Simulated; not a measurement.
**C₂H (doublet): correlated methods under varied settings at distance C1–H3 = 1.468 Å**

Aim: run C₂H (doublet) at one geometry under a spread of methods and options, and see what each costs and gives.

The runs use an electronic-structure code, Gaussian basis; the settings change from run to run.

22 further runs of the same task are left out: 1 for a mislabelled method, 18 that didn't finish, 3 set aside as unsound or not needed.

**1. What is computed**

The geometry derives from a PBE0/def2-TZVP stationary point (not a proven minimum). One bond is set to the value named and the two fragments are kept rigid.

3 atoms, charge 0, spin multiplicity 2.

Atoms are counted from 1 here; the program's logs count them from 0.

Bond lengths: C1–C2 1.200 Å.

**2. CCSDT on ROHF/6-31G**

File in.yaml:

```yaml
crystal:
  periodic: [false, false, false]
  atoms:
    - {symbol: C, position_ang: [0.000000, 0.000000, 0.089261]}
    - {symbol: C, position_ang: [0.000000, 0.000000, 1.289477]}
    - {symbol: H, position_ang: [0.000000, 0.000000, -1.378739]}
basis:
  gaussian: {orbitals: 6-31G}
magnetization: {spin_polarized: false, initial_magnetization: 1}
correlation: {method: ccsdt, electrons: outside_noble_gas}
accuracy: high
```

On the command line:

```
$ dft run in.yaml --threads 1 --pin off --events-out ev --progress --plain --max-ram 2393MiB
```

Standard output, cut to the lines that bear on the results:

```text
Functional definition: HF
  name "HF"
  cite "Fock, Z. Phys. 61, 126 (1930) doi:10.1007/BF01340294"
  parent pbe
[...]
455 factors; integrals over basis functions are off by at most 3.3e-9 eV
[...]
mean field -2069.04395078 eV, -76.0359627428 hartree, gradient 1.3e-8 eV, S^2 0.750000; 6 other end points of the search recorded, 0 dependent functions left out
[...]
determinant -2069.04395078 eV, -76.0359627428 hartree, with singles and doubles -2074.51350753 eV, -76.2369652458 hartree
determinant -2068.64097891 eV, -76.0211537996 hartree, with singles and doubles -2073.23206433 eV, -76.1898730771 hartree
unrestricted determinant -2069.67555134 eV, -76.0591736351 hartree, S^2 1.3372
2 core orbitals not correlated: weight in the atoms' cores, before any rotation towards them, 1.000 or more for the frozen orbitals, at most 0.000 for the correlated occupied ones
reference -2069.04395078 eV, -76.0359627428 hartree; 5, 4 occupied and 13, 14 virtual orbitals, 455 factors
second order -4.79761178 eV of doubles, -0.05004540 eV of singles
cycle   1  -4.95283004 eV  change   -1.0e-1 eV  update   9.3e-2
[...]
cycle  31  -5.66812807 eV  change   4.5e-10 eV  update  3.1e-10
Total energy: -2074.71207885 eV, -76.2442626073 hartree
```

Run time: 1.9 s. Hardware: 1 thread of Arm Neoverse V2, shared host.

From the report: correlation -5.6681 eV; T1 0.031; largest double amplitude 0.12.

**3. CASSCF(7,5)/cc-pVDZ**

in.yaml: that of step 2 with these lines changed.

```diff
@@ -7,5 +7,4 @@
 basis:
-  gaussian: {orbitals: 6-31G}
+  gaussian: {orbitals: cc-pVDZ}
 magnetization: {spin_polarized: false, initial_magnetization: 1}
-correlation: {method: ccsdt, electrons: outside_noble_gas}
-accuracy: high
+correlation: {active_space: {window: {electrons: 7, orbitals: 5}}}
```

Same command.

Standard output:

```text
Functional definition: HF
  name "HF"
  cite "Fock, Z. Phys. 61, 126 (1930) doi:10.1007/BF01340294"
  parent pbe
  exchange = exact_x
  correlation = 0
312 factors; integrals over basis functions are off by at most 9.7e-4 eV
mean field evaluation 1: about -2068.0678 eV, gradient 1.5e1 eV
mean field evaluation 2: about -2068.0751 eV, gradient 1.5e1 eV
mean field evaluation 4: about -2070.0135 eV, gradient 2.9e0 eV
mean field evaluation 8: about -2070.0704 eV, gradient 7.7e-2 eV
mean field evaluation 16: about -2069.9215 eV, gradient 3.1e-2 eV
mean field evaluation 32: about -2069.9156 eV, gradient 3.8e-2 eV
mean field -2070.07046651 eV, -76.0736865002 hartree, gradient 1.8e-6 eV, S^2 0.750000; 6 other end points of the search recorded, 0 dependent functions left out
reference -2070.07046651 eV, -76.0736865002 hartree; 7, 6 occupied and 26, 27 virtual orbitals, 312 factors
state -2070.96845027 eV, -76.1066867945 hartree
Total energy: -2070.96845027 eV, -76.1066867945 hartree
```

It took 0.75 s on 1 thread of Arm Neoverse V2, shared host.

From the report: 50 determinants; active occupations 2.00, 2.00, 1.92, 1.00, 0.08.

**4. MRCISD+Q(relaxed)(7,4)/6-31G**

in.yaml: that of step 3 with these lines changed.

```diff
@@ -7,4 +7,5 @@
 basis:
-  gaussian: {orbitals: cc-pVDZ}
+  gaussian: {orbitals: 6-31G}
 magnetization: {spin_polarized: false, initial_magnetization: 1}
-correlation: {active_space: {window: {electrons: 7, orbitals: 5}}}
+correlation: {method: fic_mrcisd_q_relaxed, electrons: outside_noble_gas, active_space: {window: {electrons: 7, orbitals: 4}, states: [{multiplicity: 2, weights: [1, 1, 0.5]}], root: 1}}
+accuracy: high
```

Launched as before.

Standard output:

```text
Functional definition: HF
  name "HF"
  cite "Fock, Z. Phys. 61, 126 (1930) doi:10.1007/BF01340294"
  parent pbe
  exchange = exact_x
  correlation = 0
455 factors; integrals over basis functions are off by at most 3.3e-9 eV
mean field evaluation 1: about -2067.2346 eV, gradient 1.2e1 eV
mean field evaluation 2: about -2067.2444 eV, gradient 1.2e1 eV
mean field evaluation 4: about -2068.9975 eV, gradient 3.5e0 eV
mean field evaluation 8: about -2069.0439 eV, gradient 5.3e-2 eV
mean field evaluation 16: about -2068.6295 eV, gradient 1.0e0 eV
mean field evaluation 32: about -2068.6367 eV, gradient 8.5e-1 eV
mean field -2069.04395078 eV, -76.0359627428 hartree, gradient 1.3e-8 eV, S^2 0.750000; 6 other end points of the search recorded, 0 dependent functions left out
reference -2069.04395078 eV, -76.0359627428 hartree; 7, 6 occupied and 13, 14 virtual orbitals, 455 factors
state -2068.56297612 eV, -76.0182872500 hartree
state -2068.56297612 eV, -76.0182872500 hartree
state -2068.10684692 eV, -76.0015248112 hartree
contracted CI cycle   1: correlation 0.00000000 eV, 0.0000000000 hartree, residual 1.59e1 eV
contracted CI cycle   2: correlation -3.99579086 eV, -0.1468426057 hartree, residual 3.52e0 eV
contracted CI cycle   3: correlation -4.29456909 eV, -0.1578225031 hartree, residual 1.32e0 eV
contracted CI cycle   4: correlation -4.33737627 eV, -0.1593956381 hartree, residual 4.54e-1 eV
contracted CI cycle   5: correlation -4.34210087 eV, -0.1595692639 hartree, residual 1.27e-1 eV
contracted CI cycle   6: correlation -4.34255172 eV, -0.1595858323 hartree, residual 4.97e-2 eV
contracted CI cycle   7: correlation -4.34260888 eV, -0.1595879327 hartree, residual 1.58e-2 eV
contracted CI cycle   8: correlation -4.34261539 eV, -0.1595881719 hartree, residual 5.72e-3 eV
contracted CI cycle   9: correlation -4.34261616 eV, -0.1595882005 hartree, residual 2.11e-3 eV
contracted CI cycle  10: correlation -4.34261628 eV, -0.1595882048 hartree, residual 8.20e-4 eV
contracted CI cycle  11: correlation -4.34261630 eV, -0.1595882054 hartree, residual 2.99e-4 eV
contracted CI cycle  12: correlation -4.34261630 eV, -0.1595882054 hartree, residual 9.76e-5 eV
contracted CI cycle  13: correlation -4.34261630 eV, -0.1595882055 hartree, residual 2.64e-5 eV
contracted CI cycle  14: correlation -4.34261630 eV, -0.1595882055 hartree, residual 7.24e-6 eV
contracted CI cycle  15: correlation -4.34261630 eV, -0.1595882055 hartree, residual 2.29e-6 eV
contracted CI cycle   1: correlation 0.00000000 eV, 0.0000000000 hartree, residual 1.59e1 eV
contracted CI cycle   2: correlation -3.99579086 eV, -0.1468426057 hartree, residual 3.52e0 eV
contracted CI cycle   3: correlation -4.29456909 eV, -0.1578225031 hartree, residual 1.32e0 eV
contracted CI cycle   4: correlation -4.33737627 eV, -0.1593956381 hartree, residual 4.54e-1 eV
contracted CI cycle   5: correlation -4.34210087 eV, -0.1595692639 hartree, residual 1.27e-1 eV
contracted CI cycle   6: correlation -4.34255172 eV, -0.1595858323 hartree, residual 4.97e-2 eV
contracted CI cycle   7: correlation -4.34260888 eV, -0.1595879327 hartree, residual 1.58e-2 eV
contracted CI cycle   8: correlation -4.34261539 eV, -0.1595881719 hartree, residual 5.72e-3 eV
contracted CI cycle   9: correlation -4.34261616 eV, -0.1595882005 hartree, residual 2.11e-3 eV
contracted CI cycle  10: correlation -4.34261628 eV, -0.1595882048 hartree, residual 8.20e-4 eV
contracted CI cycle  11: correlation -4.34261630 eV, -0.1595882054 hartree, residual 2.99e-4 eV
contracted CI cycle  12: correlation -4.34261630 eV, -0.1595882054 hartree, residual 9.76e-5 eV
contracted CI cycle  13: correlation -4.34261630 eV, -0.1595882055 hartree, residual 2.64e-5 eV
contracted CI cycle  14: correlation -4.34261630 eV, -0.1595882055 hartree, residual 7.24e-6 eV
contracted CI cycle  15: correlation -4.34261630 eV, -0.1595882055 hartree, residual 2.29e-6 eV
state -2068.56297612 eV, -76.0182872500 hartree; corrected -2073.34975576 eV, -76.1941981572 hartree
state -2068.56297612 eV, -76.0182872500 hartree; corrected -2073.34975576 eV, -76.1941981572 hartree
contracted CI cycle   1: correlation 0.00000000 eV, 0.0000000000 hartree, residual 1.81e1 eV
contracted CI cycle   2: correlation -4.97740562 eV, -0.1829162828 hartree, residual 5.01e0 eV
contracted CI cycle   3: correlation -5.58806504 eV, -0.2053576027 hartree, residual 1.85e0 eV
contracted CI cycle   4: correlation -5.68085609 eV, -0.2087676106 hartree, residual 7.19e-1 eV
contracted CI cycle   5: correlation -5.69266674 eV, -0.2092016441 hartree, residual 3.08e-1 eV
contracted CI cycle   6: correlation -5.69487716 eV, -0.2092828755 hartree, residual 1.37e-1 eV
contracted CI cycle   7: correlation -5.69531949 eV, -0.2092991310 hartree, residual 5.09e-2 eV
contracted CI cycle   8: correlation -5.69537441 eV, -0.2093011493 hartree, residual 1.67e-2 eV
contracted CI cycle   9: correlation -5.69537986 eV, -0.2093013494 hartree, residual 4.90e-3 eV
contracted CI cycle  10: correlation -5.69538036 eV, -0.2093013677 hartree, residual 1.42e-3 eV
contracted CI cycle  11: correlation -5.69538040 eV, -0.2093013693 hartree, residual 4.47e-4 eV
contracted CI cycle  12: correlation -5.69538041 eV, -0.2093013695 hartree, residual 1.62e-4 eV
contracted CI cycle  13: correlation -5.69538041 eV, -0.2093013695 hartree, residual 5.60e-5 eV
contracted CI cycle  14: correlation -5.69538041 eV, -0.2093013695 hartree, residual 1.98e-5 eV
contracted CI cycle  15: correlation -5.69538041 eV, -0.2093013695 hartree, residual 7.70e-6 eV
contracted CI cycle  16: correlation -5.69538041 eV, -0.2093013695 hartree, residual 2.38e-6 eV
contracted CI cycle  17: correlation -5.69538041 eV, -0.2093013695 hartree, residual 7.10e-7 eV
state -2068.10684692 eV, -76.0015248112 hartree; corrected -2074.63574404 eV, -76.2414573549 hartree
state -2068.54376036 eV, -76.0175810840 hartree
state -2068.40018408 eV, -76.0123047528 hartree
state -2068.34438800 eV, -76.0102542848 hartree
contracted CI cycle   1: correlation 0.00000000 eV, 0.0000000000 hartree, residual 1.77e1 eV
contracted CI cycle   2: correlation -4.73443859 eV, -0.1739874091 hartree, residual 4.62e0 eV
contracted CI cycle   3: correlation -5.25523500 eV, -0.1931263241 hartree, residual 1.82e0 eV
contracted CI cycle   4: correlation -5.34515192 eV, -0.1964307098 hartree, residual 7.05e-1 eV
contracted CI cycle   5: correlation -5.35671982 eV, -0.1968558224 hartree, residual 2.92e-1 eV
contracted CI cycle   6: correlation -5.35857977 eV, -0.1969241745 hartree, residual 1.33e-1 eV
contracted CI cycle   7: correlation -5.35901491 eV, -0.1969401656 hartree, residual 5.06e-2 eV
contracted CI cycle   8: correlation -5.35907077 eV, -0.1969422181 hartree, residual 1.59e-2 eV
contracted CI cycle   9: correlation -5.35907595 eV, -0.1969424085 hartree, residual 4.69e-3 eV
contracted CI cycle  10: correlation -5.35907639 eV, -0.1969424248 hartree, residual 1.42e-3 eV
contracted CI cycle  11: correlation -5.35907643 eV, -0.1969424264 hartree, residual 4.51e-4 eV
contracted CI cycle  12: correlation -5.35907644 eV, -0.1969424266 hartree, residual 1.58e-4 eV
contracted CI cycle  13: correlation -5.35907644 eV, -0.1969424266 hartree, residual 4.93e-5 eV
contracted CI cycle  14: correlation -5.35907644 eV, -0.1969424266 hartree, residual 1.47e-5 eV
contracted CI cycle  15: correlation -5.35907644 eV, -0.1969424266 hartree, residual 4.24e-6 eV
contracted CI cycle  16: correlation -5.35907644 eV, -0.1969424266 hartree, residual 1.19e-6 eV
state -2068.54376036 eV, -76.0175810840 hartree; corrected -2074.62643578 eV, -76.2411152828 hartree
contracted CI cycle   1: correlation 0.00000000 eV, 0.0000000000 hartree, residual 1.61e1 eV
contracted CI cycle   2: correlation -4.06174572 eV, -0.1492664020 hartree, residual 3.79e0 eV
contracted CI cycle   3: correlation -4.41034082 eV, -0.1620770358 hartree, residual 1.45e0 eV
contracted CI cycle   4: correlation -4.46389270 eV, -0.1640450310 hartree, residual 4.76e-1 eV
contracted CI cycle   5: correlation -4.46902064 eV, -0.1642334793 hartree, residual 1.29e-1 eV
contracted CI cycle   6: correlation -4.46945949 eV, -0.1642496069 hartree, residual 5.01e-2 eV
contracted CI cycle   7: correlation -4.46951487 eV, -0.1642516420 hartree, residual 1.63e-2 eV
contracted CI cycle   8: correlation -4.46952097 eV, -0.1642518663 hartree, residual 5.08e-3 eV
contracted CI cycle   9: correlation -4.46952153 eV, -0.1642518868 hartree, residual 1.80e-3 eV
contracted CI cycle  10: correlation -4.46952161 eV, -0.1642518895 hartree, residual 6.89e-4 eV
contracted CI cycle  11: correlation -4.46952162 eV, -0.1642518899 hartree, residual 2.61e-4 eV
contracted CI cycle  12: correlation -4.46952162 eV, -0.1642518899 hartree, residual 8.44e-5 eV
contracted CI cycle  13: correlation -4.46952162 eV, -0.1642518899 hartree, residual 2.49e-5 eV
contracted CI cycle  14: correlation -4.46952162 eV, -0.1642518899 hartree, residual 7.78e-6 eV
contracted CI cycle  15: correlation -4.46952162 eV, -0.1642518899 hartree, residual 2.35e-6 eV
contracted CI cycle  16: correlation -4.46952162 eV, -0.1642518899 hartree, residual 7.48e-7 eV
state -2068.40018408 eV, -76.0123047528 hartree; corrected -2073.34844147 eV, -76.1941498579 hartree
contracted CI cycle   1: correlation 0.00000000 eV, 0.0000000000 hartree, residual 1.61e1 eV
contracted CI cycle   2: correlation -4.09578450 eV, -0.1505173041 hartree, residual 3.89e0 eV
contracted CI cycle   3: correlation -4.45955010 eV, -0.1638854434 hartree, residual 1.47e0 eV
contracted CI cycle   4: correlation -4.51399619 eV, -0.1658863004 hartree, residual 4.72e-1 eV
contracted CI cycle   5: correlation -4.51898063 eV, -0.1660694750 hartree, residual 1.29e-1 eV
contracted CI cycle   6: correlation -4.51940968 eV, -0.1660852423 hartree, residual 5.03e-2 eV
contracted CI cycle   7: correlation -4.51946594 eV, -0.1660873099 hartree, residual 1.68e-2 eV
contracted CI cycle   8: correlation -4.51947231 eV, -0.1660875439 hartree, residual 5.16e-3 eV
contracted CI cycle   9: correlation -4.51947286 eV, -0.1660875644 hartree, residual 1.78e-3 eV
contracted CI cycle  10: correlation -4.51947293 eV, -0.1660875668 hartree, residual 6.44e-4 eV
contracted CI cycle  11: correlation -4.51947294 eV, -0.1660875671 hartree, residual 2.39e-4 eV
contracted CI cycle  12: correlation -4.51947294 eV, -0.1660875672 hartree, residual 8.07e-5 eV
contracted CI cycle  13: correlation -4.51947294 eV, -0.1660875672 hartree, residual 2.49e-5 eV
contracted CI cycle  14: correlation -4.51947294 eV, -0.1660875672 hartree, residual 8.12e-6 eV
contracted CI cycle  15: correlation -4.51947294 eV, -0.1660875672 hartree, residual 2.58e-6 eV
contracted CI cycle  16: correlation -4.51947294 eV, -0.1660875672 hartree, residual 8.38e-7 eV
state -2068.34438800 eV, -76.0102542848 hartree; corrected -2073.35139592 eV, -76.1942584321 hartree
state -2068.54376036 eV, -76.0175810840 hartree; corrected -2074.62643578 eV, -76.2411152828 hartree
state -2068.40018408 eV, -76.0123047528 hartree; corrected -2073.34844147 eV, -76.1941498579 hartree
state -2068.34438800 eV, -76.0102542848 hartree; corrected -2073.35139592 eV, -76.1942584321 hartree
WARN: 1 active orbitals are nearly empty or full. The corrections depend on them more than the energy does, and are more stable in an active space without them
WARN: the results are in doubt because another end's mean lies 0.025 eV lower, and its corrected mean 0.253 eV higher
Total energy: -2073.34844147 eV, -76.1941498579 hartree
In doubt: another end's mean lies 0.025 eV lower, and its corrected mean 0.253 eV higher
```

Wall time 1.1 s (1 thread of Arm Neoverse V2, shared host).

From the report: 2 determinants; active occupations (of the averaged states) 2.00, 1.80, 1.60, 1.60. The program marks this result as in doubt; its last lines say why.

[end of part 1 of 2]
